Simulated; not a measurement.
**C₅H₁₁Cl: a spread of methods and bases**

Aim: run C₅H₁₁Cl under a spread of inputs, and see what each costs and gives.

Method: the settings change from run to run; program: unnamed code, Gaussian basis.

**1. The molecule**

The geometry comes from an earlier relaxation with PBE0-D4 in a triple-zeta def2 set; it is a stationary point, not always the lowest conformer.

SMILES `CC(C)CCCl`, 17 atoms, charge 0, spin multiplicity 1.

Atoms are counted from 1 here; the program's logs count them from 0.

Bond lengths: C1–C2 1.521 Å, C1–H7 1.093 Å, C1–H8 1.095 Å, C1–H9 1.093 Å, C2–C3 1.522 Å, C2–C4 1.526 Å, C2–H10 1.096 Å, C3–H11 1.095 Å, C3–H12 1.093 Å, C3–H13 1.092 Å, C4–C5 1.511 Å, C4–H14 1.099 Å, C4–H15 1.095 Å, C5–Cl6 1.790 Å, C5–H16 1.089 Å, C5–H17 1.089 Å. Angles: C2–C1–H7 111.4°, C2–C1–H8 110.9°, C2–C1–H9 111.1°, H7–C1–H8 107.7°, H7–C1–H9 107.9°, H8–C1–H9 107.6°, C1–C2–C3 110.9°, C1–C2–C4 109.8°, C1–C2–H10 108.2°, C3–C2–C4 112.3°, C3–C2–H10 108.1°, C4–C2–H10 107.5°, C2–C3–H11 111.0°, C2–C3–H12 110.7°, C2–C3–H13 112.1°, H11–C3–H12 107.6°, H11–C3–H13 108.1°, H12–C3–H13 107.2° and more.

Coordinates:

```csv
atom,x (Å),y (Å),z (Å)
C1,-0.89710,-1.70486,-0.18002
C2,-0.30802,-0.39742,0.32826
C3,1.05494,-0.62781,0.96417
C4,-0.25232,0.61933,-0.80765
C5,0.28415,1.98484,-0.44787
Cl6,-0.70588,2.79657,0.80314
H7,-1.88592,-1.55237,-0.62040
H8,-0.25531,-2.15028,-0.94730
H9,-0.99889,-2.43213,0.62899
H10,-0.97852,0.00375,1.09666
H11,1.78215,-0.96854,0.21928
H12,0.99415,-1.39442,1.74026
H13,1.44833,0.27679,1.43312
H14,0.39121,0.22689,-1.60750
H15,-1.25125,0.73463,-1.24017
H16,0.28104,2.64738,-1.31235
H17,1.29723,1.93764,-0.05061
```

**2. B2GP-PLYP/ANO-RCC-VTZP**

Options: multiplicity 3, atoms shaken by 0.08 Å.

Input file in.yaml:

```yaml
crystal:
  periodic: [false, false, false]
  atoms:
    - {symbol: C, position_ang: [-0.904388, -1.687744, -0.207225]}
    - {symbol: C, position_ang: [-0.386052, -0.464745, 0.332498]}
    - {symbol: C, position_ang: [1.185885, -0.475305, 0.894308]}
    - {symbol: C, position_ang: [-0.228345, 0.594315, -0.791660]}
    - {symbol: C, position_ang: [0.273583, 2.119697, -0.503754]}
    - {symbol: Cl, position_ang: [-0.584418, 2.802608, 0.713441]}
    - {symbol: H, position_ang: [-1.785236, -1.486027, -0.778314]}
    - {symbol: H, position_ang: [-0.308816, -2.064666, -0.955206]}
    - {symbol: H, position_ang: [-0.897862, -2.354518, 0.605331]}
    - {symbol: H, position_ang: [-0.981887, 0.041477, 1.089501]}
    - {symbol: H, position_ang: [1.775647, -0.981986, 0.375938]}
    - {symbol: H, position_ang: [0.900595, -1.374167, 1.881876]}
    - {symbol: H, position_ang: [1.475356, 0.284191, 1.391020]}
    - {symbol: H, position_ang: [0.280150, 0.099423, -1.625375]}
    - {symbol: H, position_ang: [-1.290245, 0.712237, -1.173956]}
    - {symbol: H, position_ang: [0.322665, 2.538128, -1.322418]}
    - {symbol: H, position_ang: [1.236956, 1.926177, -0.162365]}
basis:
  gaussian: {orbitals: ANO-RCC-VTZP}
magnetization: {spin_polarized: true, initial_magnetization: 2}
hamiltonian: {xc: {name: B2GP-PLYP}}
output: {forces: true}
```

Command:

```
$ dft run in.yaml --threads 2 --pin off --events-out ev --progress --plain --max-ram 32768MiB --backend cuda --devices 0, --max-vram 18GiB
```

The log of the run:

```text
Functional definition: B2GP-PLYP
  name "B2GP-PLYP"
  cite "Karton, Tarnopolsky, Lamère, Schatz & Martin, J. Phys. Chem. A 112, 12868 (2008) doi:10.1021/jp801805p"
  cite "Becke, Phys. Rev. A 38, 3098 (1988) doi:10.1103/PhysRevA.38.3098"
  cite "Lee, Yang & Parr, Phys. Rev. B 37, 785 (1988) doi:10.1103/PhysRevB.37.785"
  parameter a = 0.65
  parameter c = 0.36
  exchange = (1 - a)*b88_x + a*exact_x
  correlation = (1 - c)*lyp_c + c*(mp2_os + mp2_ss)
1915 factors; integrals over basis functions are off by at most 9.3e-4 eV
mean field evaluation 1: about -17883.9223 eV, gradient 4.5e1 eV
mean field evaluation 2: about -17884.0392 eV, gradient 4.5e1 eV
mean field evaluation 4: about -17894.0480 eV, gradient 1.5e1 eV
mean field evaluation 8: about -17896.5187 eV, gradient 3.7e0 eV
mean field evaluation 16: about -17897.5841 eV, gradient 1.4e-1 eV
mean field evaluation 32: about -17887.8537 eV, gradient 3.6e1 eV
mean field evaluation 64: about -17893.8561 eV, gradient 5.4e0 eV
mean field evaluation 96: about -17897.5933 eV, gradient 1.2e-1 eV
mean field -17897.59401730 eV, -657.7244487109 hartree, gradient 3.5e-6 eV, S^2 2.008699; 4 other end points of the search recorded, 0 dependent functions left out
10 core orbitals not correlated: weight in the atoms' cores, before any rotation towards them, 1.000 or more for the frozen orbitals, at most 0.000 for the correlated occupied ones
reference -17897.59417936 eV, -657.7244546664 hartree; 20, 18 occupied and 308, 310 virtual orbitals, 1915 factors
second order -33.47316448 eV of doubles, -0.00000000 eV of singles
the calculation of the forces begins
Total energy: -17909.64451857 eV, -658.1672964645 hartree
Relativity: scalar
Atom 0 at    -0.904388    -1.687744    -0.207225 Å, force    -0.629402    -0.173531     0.187410 eV/Å
Atom 1 at    -0.386052    -0.464745     0.332498 Å, force     2.757282     3.283250     1.846078 eV/Å
Atom 2 at     1.185885    -0.475305     0.894308 Å, force    -7.875130     0.964119    -2.431903 eV/Å
Atom 3 at    -0.228345     0.594315    -0.791660 Å, force    -0.798916     1.425519    -1.120262 eV/Å
Atom 4 at     0.273583     2.119697    -0.503754 Å, force     0.542062    -8.903393     4.923030 eV/Å
Atom 5 at    -0.584418     2.802608     0.713441 Å, force    -2.211242     2.013876     2.493845 eV/Å
Atom 6 at    -1.785236    -1.486027    -0.778314 Å, force    -1.253335    -0.207082     0.573688 eV/Å
Atom 7 at    -0.308816    -2.064666    -0.955206 Å, force     1.999172    -0.981097    -1.497731 eV/Å
Atom 8 at    -0.897862    -2.354518     0.605331 Å, force    -1.014724    -1.374467     0.580278 eV/Å
Atom 9 at    -0.981887     0.041477     1.089501 Å, force    -0.139457    -0.621814     0.247211 eV/Å
Atom 10 at     1.775647    -0.981986     0.375938 Å, force     5.241759    -4.080971    -4.236853 eV/Å
Atom 11 at     0.900595    -1.374167     1.881876 Å, force    -1.541324    -1.823298     1.828986 eV/Å
Atom 12 at     1.475356     0.284191     1.391020 Å, force     2.064922     5.115992     3.275259 eV/Å
Atom 13 at     0.280150     0.099423    -1.625375 Å, force     0.378887     0.603972     0.172118 eV/Å
Atom 14 at    -1.290245     0.712237    -1.173956 Å, force     0.732362    -0.203914     0.568327 eV/Å
Atom 15 at     0.322665     2.538128    -1.322418 Å, force    -0.083483     4.694714    -7.881760 eV/Å
Atom 16 at     1.236956     1.926177    -0.162365 Å, force     1.830566     0.268127     0.472281 eV/Å
Dipole moment:    -0.055906     0.373222    -0.914595 e Å
```

Wall time 28 s (1 × H100 (card shared with other runs) with 2 threads of AMD EPYC 7R13, shared host); peak host memory 2.6 GiB.

Largest force 10.188 eV/Å, dipole 4.75 D, ⟨S²⟩ 2.009.

**3. B3LYP5/aug-pcseg-2**

Options: atoms shaken by 0.03 Å, high accuracy.

Input file in.yaml:

```yaml
crystal:
  periodic: [false, false, false]
  atoms:
    - {symbol: C, position_ang: [-0.884552, -1.664572, -0.229775]}
    - {symbol: C, position_ang: [-0.324014, -0.415660, 0.345703]}
    - {symbol: C, position_ang: [1.066436, -0.648495, 1.001320]}
    - {symbol: C, position_ang: [-0.232646, 0.573572, -0.757187]}
    - {symbol: C, position_ang: [0.287778, 1.958253, -0.444491]}
    - {symbol: Cl, position_ang: [-0.713076, 2.766996, 0.785954]}
    - {symbol: H, position_ang: [-1.885752, -1.572863, -0.639626]}
    - {symbol: H, position_ang: [-0.281521, -2.131145, -0.952954]}
    - {symbol: H, position_ang: [-1.085622, -2.479976, 0.609987]}
    - {symbol: H, position_ang: [-1.016800, -0.009725, 1.092088]}
    - {symbol: H, position_ang: [1.743593, -0.973489, 0.228565]}
    - {symbol: H, position_ang: [1.010525, -1.382375, 1.761215]}
    - {symbol: H, position_ang: [1.417702, 0.288367, 1.432793]}
    - {symbol: H, position_ang: [0.373547, 0.177830, -1.577859]}
    - {symbol: H, position_ang: [-1.272904, 0.703168, -1.254651]}
    - {symbol: H, position_ang: [0.253917, 2.614054, -1.278824]}
    - {symbol: H, position_ang: [1.292608, 1.908701, -0.034020]}
basis:
  gaussian: {orbitals: aug-pcseg-2}
hamiltonian: {xc: {name: B3LYP5}}
accuracy: high
```

Launched as before.

The log of the run:

```text
Functional definition: B3LYP5
  name "B3LYP5"
  cite "Stephens, Devlin, Chabalowski & Frisch, J. Phys. Chem. 98, 11623 (1994) doi:10.1021/j100096a001"
  cite "Becke, Phys. Rev. A 38, 3098 (1988) doi:10.1103/PhysRevA.38.3098"
  cite "Lee, Yang & Parr, Phys. Rev. B 37, 785 (1988) doi:10.1103/PhysRevB.37.785"
  cite "Vosko, Wilk & Nusair, Can. J. Phys. 58, 1200 (1980) doi:10.1139/p80-159"
  parameter a0 = 0.2
  parameter ax = 0.72
  parameter ac = 0.81
  exchange = (1 - a0 - ax)*slater_x + ax*b88_x + a0*exact_x
  correlation = (1 - ac)*vwn5_c + ac*lyp_c
7740 factors; integrals over basis functions are off by at most 3.8e-9 eV
mean field evaluation 1: about -17865.2577 eV, gradient 9.0e1 eV
mean field evaluation 2: about -17833.4460 eV, gradient 1.4e2 eV
mean field evaluation 4: about -17884.5458 eV, gradient 9.1e0 eV
mean field evaluation 8: about -17884.9192 eV, gradient 2.0e-1 eV
mean field evaluation 16: about -17884.9193 eV, gradient 4.9e-5 eV
mean field -17884.91927248 eV, -657.2586604300 hartree, gradient 5.3e-8 eV, S^2 0.000000; 0 other end points of the search recorded, 0 dependent functions left out
reference -17884.91932770 eV, -657.2586624591 hartree; 29, 29 occupied and 504, 504 virtual orbitals, 7740 factors
Total energy: -17884.91932770 eV, -657.2586624591 hartree
```

It took 21 s on 1 × H100 (card shared with other runs) with 2 threads of AMD EPYC 7R13, shared host; peak host memory 1.9 GiB.

**4. B2GP-PLYP/aug-pcseg-2**

Set apart from the defaults: unrestricted orbitals, atoms shaken by 0.08 Å.

Input file in.yaml:

```yaml
crystal:
  periodic: [false, false, false]
  atoms:
    - {symbol: C, position_ang: [-1.017007, -1.808338, -0.163503]}
    - {symbol: C, position_ang: [-0.244112, -0.429079, 0.326215]}
    - {symbol: C, position_ang: [1.024694, -0.570317, 0.869416]}
    - {symbol: C, position_ang: [-0.287778, 0.593161, -0.774418]}
    - {symbol: C, position_ang: [0.292124, 2.033029, -0.333944]}
    - {symbol: Cl, position_ang: [-0.804272, 2.820617, 0.560732]}
    - {symbol: H, position_ang: [-1.901061, -1.484194, -0.558278]}
    - {symbol: H, position_ang: [-0.244186, -2.055722, -1.053529]}
    - {symbol: H, position_ang: [-0.911608, -2.474763, 0.557787]}
    - {symbol: H, position_ang: [-1.048735, 0.049998, 1.064345]}
    - {symbol: H, position_ang: [1.734770, -0.922191, 0.270062]}
    - {symbol: H, position_ang: [0.899262, -1.463712, 1.764685]}
    - {symbol: H, position_ang: [1.456758, 0.242400, 1.497599]}
    - {symbol: H, position_ang: [0.415701, 0.219497, -1.625120]}
    - {symbol: H, position_ang: [-1.303548, 0.721014, -1.079073]}
    - {symbol: H, position_ang: [0.191180, 2.647621, -1.321352]}
    - {symbol: H, position_ang: [1.270839, 1.859799, -0.070165]}
basis:
  gaussian: {orbitals: aug-pcseg-2}
magnetization: {spin_polarized: true, initial_magnetization: 0}
hamiltonian: {xc: {name: B2GP-PLYP}}
```

The command is unchanged.

The log of the run:

```text
Functional definition: B2GP-PLYP
  name "B2GP-PLYP"
  cite "Karton, Tarnopolsky, Lamère, Schatz & Martin, J. Phys. Chem. A 112, 12868 (2008) doi:10.1021/jp801805p"
  cite "Becke, Phys. Rev. A 38, 3098 (1988) doi:10.1103/PhysRevA.38.3098"
  cite "Lee, Yang & Parr, Phys. Rev. B 37, 785 (1988) doi:10.1103/PhysRevB.37.785"
  parameter a = 0.65
  parameter c = 0.36
  exchange = (1 - a)*b88_x + a*exact_x
  correlation = (1 - c)*lyp_c + c*(mp2_os + mp2_ss)
3154 factors; integrals over basis functions are off by at most 8.1e-4 eV
mean field evaluation 1: about -17854.6994 eV, gradient 4.2e1 eV
mean field evaluation 2: about -17854.8593 eV, gradient 4.2e1 eV
mean field evaluation 4: about -17863.7094 eV, gradient 4.1e0 eV
mean field evaluation 8: about -17863.8015 eV, gradient 5.9e-2 eV
mean field evaluation 16: about -17863.8015 eV, gradient 3.2e-5 eV
mean field -17863.80152449 eV, -656.4825975056 hartree, gradient 8.4e-6 eV, S^2 0.000000; 0 other end points of the search recorded, 0 dependent functions left out
10 core orbitals not correlated: weight in the atoms' cores, before any rotation towards them, 1.000 or more for the frozen orbitals, at most 0.000 for the correlated occupied ones
reference -17863.80169822 eV, -656.4826038900 hartree; 19, 19 occupied and 504, 504 virtual orbitals, 3154 factors
second order -33.89226314 eV of doubles, -0.00000000 eV of singles
Total energy: -17876.00291295 eV, -656.9309902611 hartree
```

It took 17 s on 1 × H100 (card shared with other runs) with 2 threads of AMD EPYC 7R13, shared host; peak host memory 4.2 GiB.

⟨S²⟩ 0.000.

**5. r2SCANh/pcseg-2**

Options: multiplicity 3, density fitting with def2-universal-jkfit.

Input file in.yaml:

```yaml
crystal:
  periodic: [false, false, false]
  atoms:
    - {symbol: C, position_ang: [-0.897100, -1.704860, -0.180019]}
    - {symbol: C, position_ang: [-0.308019, -0.397423, 0.328263]}
    - {symbol: C, position_ang: [1.054938, -0.627808, 0.964167]}
    - {symbol: C, position_ang: [-0.252315, 0.619330, -0.807650]}
    - {symbol: C, position_ang: [0.284148, 1.984840, -0.447874]}
    - {symbol: Cl, position_ang: [-0.705881, 2.796575, 0.803135]}
    - {symbol: H, position_ang: [-1.885920, -1.552373, -0.620397]}
    - {symbol: H, position_ang: [-0.255305, -2.150275, -0.947305]}
    - {symbol: H, position_ang: [-0.998892, -2.432134, 0.628989]}
    - {symbol: H, position_ang: [-0.978520, 0.003745, 1.096660]}
    - {symbol: H, position_ang: [1.782145, -0.968539, 0.219278]}
    - {symbol: H, position_ang: [0.994146, -1.394419, 1.740264]}
    - {symbol: H, position_ang: [1.448333, 0.276791, 1.433122]}
    - {symbol: H, position_ang: [0.391210, 0.226894, -1.607502]}
    - {symbol: H, position_ang: [-1.251246, 0.734634, -1.240168]}
    - {symbol: H, position_ang: [0.281037, 2.647383, -1.312347]}
    - {symbol: H, position_ang: [1.297232, 1.937638, -0.050613]}
basis:
  gaussian: {orbitals: pcseg-2, fitting: {mean_field: def2-universal-jkfit}}
magnetization: {spin_polarized: true, initial_magnetization: 2}
hamiltonian: {xc: {name: r2SCANh}}
```

Same command.

The log of the run:

```text
Functional definition: r2SCANh
  name "r2SCANh"
  cite "Bursch, Neugebauer, Ehlert & Grimme, J. Chem. Phys. 156, 134105 (2022) doi:10.1063/5.0086040"
  cite "Furness, Kaplan, Ning, Perdew & Sun, J. Phys. Chem. Lett. 11, 8208 (2020) doi:10.1021/acs.jpclett.0c02405"
  cite "Furness, Kaplan, Ning, Perdew & Sun, J. Phys. Chem. Lett. 11, 9248 (2020) doi:10.1021/acs.jpclett.0c03077"
  parent r2scan
  parameter a = 0.1
  parameter k0 = 0.174
  parameter k1 = 0.065
  parameter a1 = 4.9479
  exchange = (1 - a)*r2scan_x(k0 = k0, k1 = k1, a1 = a1) + a*exact_x
  correlation = r2scan_c
701 factors; integrals over basis functions are off by at most 1.0e0 eV
mean field evaluation 1: about -17859.0225 eV, gradient 6.4e1 eV
mean field evaluation 2: about -17817.5284 eV, gradient 1.1e2 eV
mean field evaluation 4: about -17878.7550 eV, gradient 7.8e0 eV
mean field evaluation 8: about -17879.0710 eV, gradient 3.4e-1 eV
mean field evaluation 16: about -17879.0747 eV, gradient 6.9e-2 eV
mean field evaluation 32: about -17876.6428 eV, gradient 1.2e1 eV
mean field -17879.07824887 eV, -657.0440067715 hartree, gradient 9.3e-6 eV, S^2 2.007320; 6 other end points of the search recorded, 0 dependent functions left out
reference -17879.07826941 eV, -657.0440075265 hartree; 30, 28 occupied and 308, 310 virtual orbitals, 701 factors
Total energy: -17879.07826941 eV, -657.0440075265 hartree
```

Run time: 26 s. Hardware: 1 × H100 (card shared with other runs) with 2 threads of AMD EPYC 7R13, shared host; peak host memory 0.95 GiB.

⟨S²⟩ 2.007.

**6. CAM-B3LYP/def2-SVPD**

This run has atoms shaken by 0.03 Å, D3(BJ) with three-body dispersion.

Input file in.yaml:

```yaml
crystal:
  periodic: [false, false, false]
  atoms:
    - {symbol: C, position_ang: [-0.869942, -1.702645, -0.174867]}
    - {symbol: C, position_ang: [-0.310373, -0.447406, 0.361311]}
    - {symbol: C, position_ang: [1.017540, -0.619436, 0.918177]}
    - {symbol: C, position_ang: [-0.247780, 0.606445, -0.798077]}
    - {symbol: C, position_ang: [0.316493, 2.057161, -0.472724]}
    - {symbol: Cl, position_ang: [-0.721369, 2.784075, 0.811829]}
    - {symbol: H, position_ang: [-1.892292, -1.516392, -0.632771]}
    - {symbol: H, position_ang: [-0.241473, -2.173738, -0.975431]}
    - {symbol: H, position_ang: [-1.020649, -2.432234, 0.634795]}
    - {symbol: H, position_ang: [-0.937191, -0.042955, 1.093796]}
    - {symbol: H, position_ang: [1.799903, -0.949219, 0.246804]}
    - {symbol: H, position_ang: [0.940493, -1.367252, 1.736110]}
    - {symbol: H, position_ang: [1.465603, 0.281793, 1.440495]}
    - {symbol: H, position_ang: [0.382018, 0.263921, -1.589241]}
    - {symbol: H, position_ang: [-1.196164, 0.748296, -1.252927]}
    - {symbol: H, position_ang: [0.240836, 2.626877, -1.328207]}
    - {symbol: H, position_ang: [1.333140, 1.950342, -0.071790]}
basis:
  gaussian: {orbitals: def2-SVPD}
hamiltonian: {xc: {name: CAM-B3LYP}, dispersion: d3bjatm}
output: {forces: true}
```

Command:

```
$ dft run in.yaml --threads 2 --pin off --events-out ev --progress --plain --max-ram 32768MiB --backend cpu
```

The log of the run:

```text
Functional definition: CAM-B3LYP
  name "CAM-B3LYP"
  cite "Yanai, Tew & Handy, Chem. Phys. Lett. 393, 51 (2004) doi:10.1016/j.cplett.2004.06.011"
  cite "Iikura, Tsuneda, Yanai & Hirao, J. Chem. Phys. 115, 3540 (2001) doi:10.1063/1.1383587"
  cite "Becke, Phys. Rev. A 38, 3098 (1988) doi:10.1103/PhysRevA.38.3098"
  cite "Lee, Yang & Parr, Phys. Rev. B 37, 785 (1988) doi:10.1103/PhysRevB.37.785"
  cite "Vosko, Wilk & Nusair, Can. J. Phys. 58, 1200 (1980) doi:10.1139/p80-159"
  parameter alpha = 0.19
  parameter beta = 0.46
  parameter omega = 0.33/bohr
  parameter ac = 0.81
  # Exact exchange under (alpha + beta erf(omega r))/r, Becke's under what is left of 1/r.
  exchange = (1 - alpha - beta)*b88_x + beta*b88_x_sr(omega) + alpha*exact_x + beta*exact_x_lr(omega)
  correlation = (1 - ac)*vwn5_c + ac*lyp_c
1825 factors; their error is unknown
738 factors; integrals over basis functions are off by at most 1.9e-5 eV
mean field evaluation 1: about -17870.5510 eV, gradient 5.1e1 eV
mean field evaluation 2: about -17871.2479 eV, gradient 4.8e1 eV
mean field evaluation 4: about -17876.8827 eV, gradient 1.3e0 eV
mean field evaluation 8: about -17876.8845 eV, gradient 3.2e-1 eV
mean field evaluation 16: about -17876.8847 eV, gradient 3.5e-5 eV
mean field -17876.88472981 eV, -656.9633964327 hartree, gradient 3.5e-5 eV, S^2 0.000000; 0 other end points of the search recorded, 0 dependent functions left out
the calculation of the forces begins
reference -17876.88488648 eV, -656.9634021903 hartree; 29, 29 occupied and 186, 186 virtual orbitals, 1825 factors
Total energy: -17877.19409094 eV, -656.9747652445 hartree
Atom 0 at    -0.869942    -1.702645    -0.174867 Å, force    -1.638561    -1.339993    -1.120507 eV/Å
Atom 1 at    -0.310373    -0.447406     0.361311 Å, force     0.519536     2.058969    -3.214349 eV/Å
Atom 2 at     1.017540    -0.619436     0.918177 Å, force     2.305266     0.062790     3.042001 eV/Å
Atom 3 at    -0.247780     0.606445    -0.798077 Å, force     0.849843     1.443004     1.406160 eV/Å
Atom 4 at     0.316493     2.057161    -0.472724 Å, force    -0.768322    -3.769106     2.365890 eV/Å
Atom 5 at    -0.721369     2.784075     0.811829 Å, force     0.187726     0.274200    -0.057115 eV/Å
Atom 6 at    -1.892292    -1.516392    -0.632771 Å, force     0.946257    -0.239421     0.401224 eV/Å
Atom 7 at    -0.241473    -2.173738    -0.975431 Å, force    -0.264427     0.339176     0.579941 eV/Å
Atom 8 at    -1.020649    -2.432234     0.634795 Å, force     0.081434    -0.112660    -0.133349 eV/Å
Atom 9 at    -0.937191    -0.042955     1.093796 Å, force    -1.332740     0.648275     1.440872 eV/Å
Atom 10 at     1.799903    -0.949219     0.246804 Å, force     0.123568    -0.345341    -0.663703 eV/Å
Atom 11 at     0.940493    -1.367252     1.736110 Å, force     0.323858     0.062362    -0.248331 eV/Å
Atom 12 at     1.465603     0.281793     1.440495 Å, force    -0.724344    -0.563283    -0.558605 eV/Å
Atom 13 at     0.382018     0.263921    -1.589241 Å, force     0.826426    -0.707984    -0.776396 eV/Å
Atom 14 at    -1.196164     0.748296    -1.252927 Å, force    -1.382146     0.093296    -0.357458 eV/Å
Atom 15 at     0.240836     2.626877    -1.328207 Å, force     0.044192     1.659580    -1.945767 eV/Å
Atom 16 at     1.333140     1.950342    -0.071790 Å, force    -0.097565     0.436138    -0.160509 eV/Å
Dipole moment:     0.197717    -0.254388    -0.274394 e Å
```

Run time: 12 s. Hardware: 2 threads of AMD EPYC 7R13, shared host; peak memory 0.95 GiB.

Largest force 4.516 eV/Å, dipole 2.03 D.

(Continued in part 2 of 2.)
